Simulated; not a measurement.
With PBE in a plane-wave PAW code, Ru in the hcp (Mg type) structure (P6_3/mmc) relaxes to a = 2.721 Å, c = 4.295 Å. Ru has 12 nearest neighbours from 2.66 Å (anticuboctahedral).

Electronic character: metallic (no gap).

Measured, for comparison: V (Å³/atom) 13.45 [static lattice; 0 K; as given in K. Lejaeghere, V. Van Speybroeck, G. Van Oost et al., Critical reviews in solid state and materials sciences (2013), arXiv:1204.2733] against 13.77. The calculation is for a static lattice.

Symmetry was held in the PBE relaxation. No spin polarisation was allowed. Axis ratios of metals converge slowly with the k-mesh, so a and c are less sure than the volume. Scalar-relativistic: spin–orbit coupling is off unless named, which matters more the heavier the elements.

Potentials: the earlier of the program's two PAW sets.
